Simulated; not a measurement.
# SiH2O (singlet): wave-function methods side by side at distance O2–H4 = 1.784 Å, cc-pVDZ, part 2 of 2

Gaussian basis; cc-pVDZ, core rule «outside noble gas», up to 6 orbitals frozen. Earlier steps stand in the parts before.

### 8 CCSDT(Q) on UHF

in.yaml

```yaml
crystal:
  periodic: [false, false, false]
  atoms:
    - {symbol: Si, position_ang: [0.000000, -0.103635, 0.616195]}
    - {symbol: O, position_ang: [0.000000, 0.177019, -1.017311]}
    - {symbol: H, position_ang: [0.000000, 1.381506, 0.990704]}
    - {symbol: H, position_ang: [0.000000, -1.303702, -2.012359]}
basis:
  gaussian: {orbitals: cc-pVDZ}
magnetization: {spin_polarized: true, initial_magnetization: 0}
correlation: {method: ccsdt_q, electrons: outside_noble_gas}
```

Started as:

```sh
dft run in.yaml --threads 1 --pin off --events-out ev --progress --plain --max-ram 5120MiB --backend cpu
```

The program printed:

```text
Functional definition: HF
  name "HF"
  cite "Fock, Z. Phys. 61, 126 (1930) doi:10.1007/BF01340294"
  parent pbe
  exchange = exact_x
  correlation = 0
763 factors; integrals over basis functions are off by at most 2.2e-7 eV
mean field evaluation 1: about -9921.2826 eV, gradient 2.8e1 eV
mean field evaluation 2: about -9921.3084 eV, gradient 2.8e1 eV
mean field evaluation 4: about -9925.4828 eV, gradient 2.5e0 eV
mean field evaluation 8: about -9925.6159 eV, gradient 1.7e-1 eV
mean field evaluation 16: about -9926.0506 eV, gradient 2.7e0 eV
mean field evaluation 32: about -9927.2284 eV, gradient 9.4e-3 eV
mean field evaluation 64: about -9927.1799 eV, gradient 3.3e-1 eV
mean field evaluation 96: about -9925.6175 eV, gradient 2.1e-3 eV
mean field evaluation 128: about -9924.4687 eV, gradient 7.1e0 eV
mean field evaluation 160: about -9922.0787 eV, gradient 1.7e1 eV
mean field evaluation 192: about -9923.9679 eV, gradient 1.4e0 eV
mean field evaluation 224: about -9926.2842 eV, gradient 5.8e0 eV
mean field evaluation 256: about -9927.1405 eV, gradient 2.6e0 eV
mean field evaluation 288: about -9926.5607 eV, gradient 6.0e0 eV
mean field evaluation 320: about -9925.3627 eV, gradient 3.1e0 eV
mean field evaluation 352: about -9925.5051 eV, gradient 4.0e-2 eV
mean field evaluation 384: about -9925.9674 eV, gradient 3.2e-3 eV
mean field evaluation 416: about -9924.7890 eV, gradient 1.2e-3 eV
mean field evaluation 448: about -9924.6154 eV, gradient 4.5e-1 eV
mean field evaluation 480: about -9921.9216 eV, gradient 9.9e0 eV
mean field evaluation 512: about -9918.4891 eV, gradient 1.2e1 eV
mean field evaluation 544: about -9925.5055 eV, gradient 9.4e-4 eV
mean field evaluation 576: about -9925.9673 eV, gradient 2.5e-2 eV
mean field evaluation 608: about -9924.6946 eV, gradient 1.6e0 eV
mean field evaluation 640: about -9924.9081 eV, gradient 5.9e0 eV
mean field evaluation 672: about -9923.3486 eV, gradient 4.3e-1 eV
mean field evaluation 704: about -9921.0961 eV, gradient 7.9e-4 eV
mean field evaluation 736: about -9920.0849 eV, gradient 2.3e-1 eV
mean field evaluation 768: about -9925.5055 eV, gradient 2.5e-3 eV
mean field evaluation 800: about -9923.6979 eV, gradient 1.6e0 eV
mean field evaluation 832: about -9923.3548 eV, gradient 3.8e-2 eV
mean field evaluation 864: about -9927.2280 eV, gradient 2.3e-2 eV
mean field evaluation 896: about -9925.5055 eV, gradient 2.9e-4 eV
mean field evaluation 928: about -9925.9674 eV, gradient 3.8e-3 eV
mean field evaluation 960: about -9924.8350 eV, gradient 6.2e-2 eV
mean field evaluation 992: about -9921.9972 eV, gradient 5.8e0 eV
mean field evaluation 1024: about -9925.5656 eV, gradient 2.4e0 eV
mean field evaluation 1056: about -9925.3957 eV, gradient 4.2e0 eV
mean field evaluation 1088: about -9925.8096 eV, gradient 9.4e-1 eV
mean field evaluation 1120: about -9926.5068 eV, gradient 1.8e0 eV
mean field evaluation 1152: about -9924.6265 eV, gradient 8.4e-4 eV
mean field evaluation 1184: about -9926.9013 eV, gradient 2.3e0 eV
mean field evaluation 1216: about -9914.2372 eV, gradient 2.2e1 eV
mean field evaluation 1248: about -9922.1942 eV, gradient 1.4e1 eV
mean field evaluation 1280: about -9916.6875 eV, gradient 4.1e1 eV
mean field evaluation 1312: about -9922.8781 eV, gradient 3.1e-1 eV
mean field evaluation 1344: about -9925.5053 eV, gradient 1.0e-1 eV
mean field evaluation 1376: about -9925.5055 eV, gradient 2.1e-2 eV
mean field evaluation 1408: about -9925.7508 eV, gradient 9.0e-1 eV
mean field evaluation 1440: about -9926.0138 eV, gradient 2.9e0 eV
mean field evaluation 1472: about -9925.9673 eV, gradient 1.7e-2 eV
mean field evaluation 1504: about -9925.8777 eV, gradient 1.4e0 eV
mean field evaluation 1536: about -9925.4408 eV, gradient 4.1e0 eV
mean field evaluation 1568: about -9924.6265 eV, gradient 5.6e-4 eV
mean field -9927.22863074 eV, -364.8189232623 hartree, gradient 2.1e-6 eV, S^2 0.877639; 25 other end points of the search recorded, 0 dependent functions left out
determinant -9927.22863074 eV, -364.8189232623 hartree, with singles and doubles -9934.79543502 eV, -365.0969981908 hartree
determinant -9925.96735242 eV, -364.7725721390 hartree, with singles and doubles -9933.93111519 eV, -365.0652350229 hartree
determinant -9925.86032411 eV, -364.7686389213 hartree, with singles and doubles -9934.33341863 eV, -365.0800194015 hartree
determinant -9925.50553113 eV, -364.7556005199 hartree, with singles and doubles -9932.37046479 eV, -365.0078821786 hartree
determinant -9924.83518878 eV, -364.7309658929 hartree, with singles and doubles -9931.35581486 eV, -364.9705944814 hartree
determinant -9924.78895716 eV, -364.7292669121 hartree, with singles and doubles -9932.11855238 eV, -364.9986245683 hartree
determinant -9924.62646587 eV, -364.7232954672 hartree, with singles and doubles -9931.99827266 eV, -364.9942043701 hartree
determinant -9923.76521613 eV, -364.6916451229 hartree, with singles and doubles -9930.41063838 eV, -364.9358598862 hartree
determinant -9927.22863074 eV, -364.8189232623 hartree, with singles and doubles -9934.91531512 eV, -365.1014037033 hartree
determinant -9925.86032411 eV, -364.7686389213 hartree, with singles and doubles -9934.63890608 eV, -365.0912458584 hartree
determinant -9927.22809382 eV, -364.8189035310 hartree, with singles and doubles -9934.79671189 eV, -365.0970451148 hartree
determinant -9927.22809382 eV, -364.8189035310 hartree, with singles and doubles -9934.91638518 eV, -365.1014430272 hartree
determinant -9925.61745135 eV, -364.7597135118 hartree, with singles and doubles -9934.92126682 eV, -365.1016224242 hartree
6 core orbitals not correlated: weight in the atoms' cores, before any rotation towards them, 1.000 or more for the frozen orbitals, at most 0.000 for the correlated occupied ones
reference -9927.22809382 eV, -364.8189035310 hartree; 6, 6 occupied and 30, 30 virtual orbitals, 763 factors
second order -6.43984990 eV of doubles, -0.00000000 eV of singles
cycle   1  -6.89386660 eV  change   -4.5e-1 eV  update   1.2e-1
cycle   2  -7.32742824 eV  change   -4.3e-1 eV  update   5.9e-2
cycle   3  -7.66142114 eV  change   -3.3e-1 eV  update   5.0e-2
cycle   4  -7.72299329 eV  change   -6.2e-2 eV  update   3.3e-2
cycle   5  -7.81444184 eV  change   -9.1e-2 eV  update   2.7e-2
cycle   6  -7.91182605 eV  change   -9.7e-2 eV  update   1.9e-2
cycle   7  -7.95495706 eV  change   -4.3e-2 eV  update   1.4e-2
cycle   8  -7.97430906 eV  change   -1.9e-2 eV  update   1.2e-2
cycle   9  -8.01354946 eV  change   -3.9e-2 eV  update   1.1e-2
cycle  10  -8.01828394 eV  change   -4.7e-3 eV  update   1.0e-2
cycle  11  -8.05285376 eV  change   -3.5e-2 eV  update   9.4e-3
cycle  12  -8.07794307 eV  change   -2.5e-2 eV  update   8.1e-3
cycle  13  -8.10588896 eV  change   -2.8e-2 eV  update   6.4e-3
cycle  14  -8.12578295 eV  change   -2.0e-2 eV  update   4.8e-3
cycle  15  -8.14618673 eV  change   -2.0e-2 eV  update   3.1e-3
cycle  16  -8.15317169 eV  change   -7.0e-3 eV  update   1.9e-3
cycle  17  -8.15355907 eV  change   -3.9e-4 eV  update   1.1e-3
cycle  18  -8.15572846 eV  change   -2.2e-3 eV  update   6.5e-4
cycle  19  -8.15545401 eV  change    2.7e-4 eV  update   4.3e-4
cycle  20  -8.15540776 eV  change    4.6e-5 eV  update   2.4e-4
cycle  21  -8.15589802 eV  change   -4.9e-4 eV  update   1.5e-4
cycle  22  -8.15621102 eV  change   -3.1e-4 eV  update   1.1e-4
cycle  23  -8.15651168 eV  change   -3.0e-4 eV  update   7.2e-5
cycle  24  -8.15666564 eV  change   -1.5e-4 eV  update   4.4e-5
cycle  25  -8.15679960 eV  change   -1.3e-4 eV  update   3.1e-5
cycle  26  -8.15692534 eV  change   -1.3e-4 eV  update   1.9e-5
cycle  27  -8.15699167 eV  change   -6.6e-5 eV  update   9.9e-6
cycle  28  -8.15700278 eV  change   -1.1e-5 eV  update   5.2e-6
cycle  29  -8.15700911 eV  change   -6.3e-6 eV  update   3.5e-6
cycle  30  -8.15701592 eV  change   -6.8e-6 eV  update   2.5e-6
cycle  31  -8.15701653 eV  change   -6.1e-7 eV  update   1.4e-6
cycle  32  -8.15701781 eV  change   -1.3e-6 eV  update   8.7e-7
cycle  33  -8.15701781 eV  change  -8.9e-10 eV  update   6.4e-7
cycle  34  -8.15701813 eV  change   -3.2e-7 eV  update   5.0e-7
cycle  35  -8.15701816 eV  change   -3.0e-8 eV  update   4.2e-7
cycle  36  -8.15701835 eV  change   -2.0e-7 eV  update   3.3e-7
cycle  37  -8.15701873 eV  change   -3.8e-7 eV  update   2.5e-7
cycle  38  -8.15701921 eV  change   -4.7e-7 eV  update   1.9e-7
perturbative correction -0.07535031 eV, -0.0027690726 hartree
Total energy: -9935.46046333 eV, -365.1214375305 hartree
```

Run time: 51 s. Hardware: 1 thread of AMD EPYC 7R13, shared host; peak memory 0.4 GiB.

From the report: ⟨S²⟩ of the determinant 0.848 (pure singlet: 0.00); correlation -8.2324 eV; T1 0.097; largest double amplitude 0.25. The determinant is far from a pure spin state, so its energy mixes those of several spin states (harmless only where they are near-degenerate, as at dissociation).

### 9 CCSDTQ on RHF

Edit in.yaml of step 8 so:

```diff
@@ -9,3 +9,3 @@
   gaussian: {orbitals: cc-pVDZ}
-magnetization: {spin_polarized: true, initial_magnetization: 0}
-correlation: {method: ccsdt_q, electrons: outside_noble_gas}
+magnetization: {spin_polarized: false}
+correlation: {method: ccsdtq, electrons: outside_noble_gas}
```

Started as:

```sh
dft run in.yaml --threads 2 --pin off --events-out ev --progress --plain --max-ram 15360MiB --backend cuda --devices 0, --max-vram 18GiB
```

The program printed:

```text
Functional definition: HF
  name "HF"
  cite "Fock, Z. Phys. 61, 126 (1930) doi:10.1007/BF01340294"
  parent pbe
  exchange = exact_x
  correlation = 0
763 factors; integrals over basis functions are off by at most 2.2e-7 eV
mean field evaluation 1: about -9921.3160 eV, gradient 3.9e1 eV
mean field evaluation 2: about -9921.3200 eV, gradient 3.9e1 eV
mean field evaluation 4: about -9925.4856 eV, gradient 3.6e0 eV
mean field evaluation 8: about -9925.6113 eV, gradient 5.4e-1 eV
mean field evaluation 16: about -9920.8810 eV, gradient 4.9e1 eV
mean field evaluation 32: about -9918.3628 eV, gradient 8.7e0 eV
mean field -9925.61745135 eV, -364.7597135118 hartree, gradient 3.5e-6 eV, S^2 0.000000; 1 other end points of the search recorded, 0 dependent functions left out; unrestricted orbitals would lower it
unrestricted determinant -9927.22863074 eV, -364.8189232623 hartree, S^2 0.8777
6 core orbitals not correlated: weight in the atoms' cores, before any rotation towards them, 1.000 or more for the frozen orbitals, at most 0.000 for the correlated occupied ones
reference -9925.61745135 eV, -364.7597135118 hartree; 6, 6 occupied and 30, 30 virtual orbitals, 763 factors
second order -8.49679383 eV of doubles, -0.00000000 eV of singles
cycle   1  -8.53773199 eV  change   -4.1e-2 eV  update   1.4e-1
cycle   2  -9.17932716 eV  change   -6.4e-1 eV  update   9.5e-2
cycle   3  -9.73678009 eV  change   -5.6e-1 eV  update   5.6e-2
cycle   4  -9.71648423 eV  change    2.0e-2 eV  update   2.8e-2
cycle   5  -9.76289521 eV  change   -4.6e-2 eV  update   2.1e-2
cycle   6  -9.79810124 eV  change   -3.5e-2 eV  update   1.5e-2
cycle   7  -9.80932176 eV  change   -1.1e-2 eV  update   1.4e-2
cycle   8  -9.82053681 eV  change   -1.1e-2 eV  update   9.1e-3
cycle   9  -9.83306093 eV  change   -1.3e-2 eV  update   5.9e-3
cycle  10  -9.83189234 eV  change    1.2e-3 eV  update   3.4e-3
cycle  11  -9.83133729 eV  change    5.6e-4 eV  update   2.3e-3
cycle  12  -9.83463557 eV  change   -3.3e-3 eV  update   1.4e-3
cycle  13  -9.83224475 eV  change    2.4e-3 eV  update   8.5e-4
cycle  14  -9.83226183 eV  change   -1.7e-5 eV  update   4.4e-4
cycle  15  -9.83258262 eV  change   -3.2e-4 eV  update   3.0e-4
cycle  16  -9.83239201 eV  change    1.9e-4 eV  update   1.9e-4
cycle  17  -9.83238024 eV  change    1.2e-5 eV  update   1.5e-4
cycle  18  -9.83238835 eV  change   -8.1e-6 eV  update   7.6e-5
cycle  19  -9.83241839 eV  change   -3.0e-5 eV  update   3.3e-5
cycle  20  -9.83241542 eV  change    3.0e-6 eV  update   2.1e-5
cycle  21  -9.83244408 eV  change   -2.9e-5 eV  update   1.4e-5
cycle  22  -9.83245791 eV  change   -1.4e-5 eV  update   1.2e-5
cycle  23  -9.83245650 eV  change    1.4e-6 eV  update   5.2e-6
cycle  24  -9.83245582 eV  change    6.8e-7 eV  update   3.0e-6
cycle  25  -9.83245806 eV  change   -2.2e-6 eV  update   2.2e-6
cycle  26  -9.83245657 eV  change    1.5e-6 eV  update   1.5e-6
cycle  27  -9.83245423 eV  change    2.3e-6 eV  update   1.3e-6
cycle  28  -9.83245327 eV  change    9.6e-7 eV  update   8.8e-7
cycle  29  -9.83245324 eV  change    3.2e-8 eV  update   4.7e-7
Total energy: -9935.44990458 eV, -365.1210495036 hartree
```

It took 9.5 s on 1 × H100 (card shared with other runs) with 2 threads of AMD EPYC 7R13, shared host; peak host memory 0.83 GiB.

From the report: correlation -9.8325 eV; T1 0.051; largest double amplitude 0.21.

### 10 CASSCF and MRCISD+Q, 2 electrons in 2 orbitals

Edit in.yaml of step 9 so:

```diff
@@ -9,3 +9,2 @@
   gaussian: {orbitals: cc-pVDZ}
-magnetization: {spin_polarized: false}
-correlation: {method: ccsdtq, electrons: outside_noble_gas}
+correlation: {method: fic_mrcisd_q, electrons: outside_noble_gas, active_space: {window: {electrons: 2, orbitals: 2}}}
```

Started as:

```sh
dft run in.yaml --threads 1 --pin off --events-out ev --progress --plain --max-ram 5120MiB --backend cpu
```

The program printed:

```text
Functional definition: HF
  name "HF"
  cite "Fock, Z. Phys. 61, 126 (1930) doi:10.1007/BF01340294"
  parent pbe
  exchange = exact_x
  correlation = 0
399 factors; integrals over basis functions are off by at most 1.1e-3 eV
mean field evaluation 1: about -9921.3162 eV, gradient 3.9e1 eV
mean field evaluation 2: about -9921.3200 eV, gradient 3.9e1 eV
mean field evaluation 4: about -9925.4853 eV, gradient 3.6e0 eV
mean field evaluation 8: about -9925.6112 eV, gradient 5.4e-1 eV
mean field evaluation 16: about -9922.9605 eV, gradient 1.1e1 eV
mean field -9925.61734144 eV, -364.7597094727 hartree, gradient 3.2e-6 eV, S^2 0.000000; 1 other end points of the search recorded, 0 dependent functions left out; unrestricted orbitals would lower it
reference -9925.61734144 eV, -364.7597094727 hartree; 12, 12 occupied and 30, 30 virtual orbitals, 399 factors
state -9927.80515271 eV, -364.8401100541 hartree
contracted CI cycle   1: correlation 0.00000000 eV, 0.0000000000 hartree, residual 2.57e1 eV
contracted CI cycle   2: correlation -6.43047724 eV, -0.2363156797 hartree, residual 4.10e0 eV
contracted CI cycle   3: correlation -6.68849758 eV, -0.2457977524 hartree, residual 1.40e0 eV
contracted CI cycle   4: correlation -6.72075637 eV, -0.2469832410 hartree, residual 4.65e-1 eV
contracted CI cycle   5: correlation -6.72662729 eV, -0.2471989935 hartree, residual 2.96e-1 eV
contracted CI cycle   6: correlation -6.72829433 eV, -0.2472602560 hartree, residual 1.31e-1 eV
contracted CI cycle   7: correlation -6.72871718 eV, -0.2472757957 hartree, residual 6.20e-2 eV
contracted CI cycle   8: correlation -6.72879594 eV, -0.2472786898 hartree, residual 2.48e-2 eV
contracted CI cycle   9: correlation -6.72880971 eV, -0.2472791957 hartree, residual 1.14e-2 eV
contracted CI cycle  10: correlation -6.72881218 eV, -0.2472792868 hartree, residual 4.46e-3 eV
contracted CI cycle  11: correlation -6.72881259 eV, -0.2472793016 hartree, residual 1.85e-3 eV
contracted CI cycle  12: correlation -6.72881265 eV, -0.2472793039 hartree, residual 6.97e-4 eV
state -9927.80515271 eV, -364.8401100541 hartree; corrected -9935.26178167 eV, -365.1141361142 hartree
Total energy: -9935.26178167 eV, -365.1141361142 hartree
```

Run time: 0.8 s. Hardware: 1 thread of AMD EPYC 7R13, shared host.

From the report: 4 determinants; active occupations 1.69, 0.31.

### 11 CASSCF and NEVPT2, 2 electrons in 2 orbitals

Edit in.yaml of step 10 so:

```diff
@@ -9,2 +9,2 @@
   gaussian: {orbitals: cc-pVDZ}
-correlation: {method: fic_mrcisd_q, electrons: outside_noble_gas, active_space: {window: {electrons: 2, orbitals: 2}}}
+correlation: {method: sc_nevpt2, electrons: outside_noble_gas, active_space: {window: {electrons: 2, orbitals: 2}}}
```

Same command.

The program printed:

```text
Functional definition: HF
  name "HF"
  cite "Fock, Z. Phys. 61, 126 (1930) doi:10.1007/BF01340294"
  parent pbe
  exchange = exact_x
  correlation = 0
399 factors; integrals over basis functions are off by at most 1.1e-3 eV
mean field evaluation 1: about -9921.3162 eV, gradient 3.9e1 eV
mean field evaluation 2: about -9921.3200 eV, gradient 3.9e1 eV
mean field evaluation 4: about -9925.4853 eV, gradient 3.6e0 eV
mean field evaluation 8: about -9925.6112 eV, gradient 5.4e-1 eV
mean field evaluation 16: about -9922.9605 eV, gradient 1.1e1 eV
mean field -9925.61734144 eV, -364.7597094727 hartree, gradient 3.2e-6 eV, S^2 0.000000; 1 other end points of the search recorded, 0 dependent functions left out; unrestricted orbitals would lower it
reference -9925.61734144 eV, -364.7597094727 hartree; 12, 12 occupied and 30, 30 virtual orbitals, 399 factors
state -9927.80515271 eV, -364.8401100541 hartree
state -9927.80515271 eV, -364.8401100541 hartree; corrected -9934.33167035 eV, -365.0799551535 hartree
Total energy: -9934.33167035 eV, -365.0799551535 hartree
```

Wall time 0.57 s (1 thread of AMD EPYC 7R13, shared host).

From the report: 4 determinants; active occupations 1.69, 0.31.

### 12 All levels against the top one

The yardstick is RCCSDTQ, where the cluster series has nearly closed. Rows without a time come out of other runs: HF, MP2 and CCSD of CCSD(T), CCSDT of CCSDT(Q), CASSCF and MRCISD of the multireference runs.

Differences are taken before rounding.

| method | energy from the lowest RHF (kJ/mol) | from RCCSDTQ (kJ/mol) | time |
| --- | --- | --- | --- |
| RHF | 0.0 | +948.7 |  |
| UHF | -155.5 | +793.2 | 2.2 s |
| RMP2 | -819.8 | +128.9 |  |
| UMP2 | -776.7 | +171.9 |  |
| CISD | -793.8 | +154.9 | 0.87 s |
| RCCSD | -898.3 | +50.4 |  |
| UCCSD | -897.2 | +51.5 |  |
| RCCSD(T) | -938.9 | +9.8 | 1.2 s |
| UCCSD(T) | -928.1 | +20.6 | 20 s |
| BCCD(T) | -939.1 | +9.6 | 1.3 s |
| RCCSDT | -942.8 | +5.9 |  |
| UCCSDT | -942.4 | +6.3 |  |
| RCCSDT(Q) | -950.0 | -1.3 | 8 s |
| UCCSDT(Q) | -949.7 | -1.0 | 51 s |
| RCCSDTQ | -948.7 | 0 | 9.5 s (GPU) |
| CASSCF pair | -211.1 | +737.6 |  |
| NEVPT2 pair | -840.8 | +107.9 | 0.57 s |
| MRCISD pair | -860.3 | +88.4 |  |
| MRCISD+Q pair | -930.5 | +18.2 | 0.8 s |

Some runs used a GPU and others CPU threads alone; cost is compared among the CPU runs only.

Among the levels timed on like hardware, those that no quicker one beats, quickest first: NEVPT2 pair (0.57 s, +107.9 kJ/mol); MRCISD+Q pair (0.8 s, +18.2 kJ/mol); RCCSD(T) (1.2 s, +9.8 kJ/mol); BCCD(T) (1.3 s, +9.6 kJ/mol); RCCSDT(Q) (8 s, -1.3 kJ/mol); UCCSDT(Q) (51 s, -1.0 kJ/mol).

### 13 Results

This closing draws on all 2 parts.

```
                         quantity                 value
     RCCSDTQ below the RHF energy            -9.8326 eV
                RMP2 from RCCSDTQ         +128.9 kJ/mol
                UMP2 from RCCSDTQ         +171.9 kJ/mol
               RCCSD from RCCSDTQ          +50.4 kJ/mol
            RCCSD(T) from RCCSDTQ           +9.8 kJ/mol
            UCCSD(T) from RCCSDTQ          +20.6 kJ/mol
           RCCSDT(Q) from RCCSDTQ           -1.3 kJ/mol
           UCCSDT(Q) from RCCSDTQ           -1.0 kJ/mol
         NEVPT2 pair from RCCSDTQ         +107.9 kJ/mol
       MRCISD+Q pair from RCCSDTQ          +18.2 kJ/mol
levels within 1 kcal/mol (43 meV)  RCCSDT(Q), UCCSDT(Q)
                    T1 diagnostic                 0.033
```

**Reading.** RCCSD(T) lands +9.8 kJ/mol from the yardstick (1.0 % of the correlation energy). CCSD(T) misses by +9.8 kJ/mol on the restricted determinant and by +20.6 kJ/mol on the unrestricted one; the two need not hold the same state or core. Of the multireference levels listed MRCISD+Q pair comes nearest in total energy (+18.2 kJ/mol), which doesn't show that its space is the better one. These misses are within one basis, not against nature.

For cost: UCCSDT(Q) gets within 1.0 kJ/mol in 51 s; the quickest level in the cost chart, NEVPT2 pair, takes 0.57 s and misses by 107.9 kJ/mol.
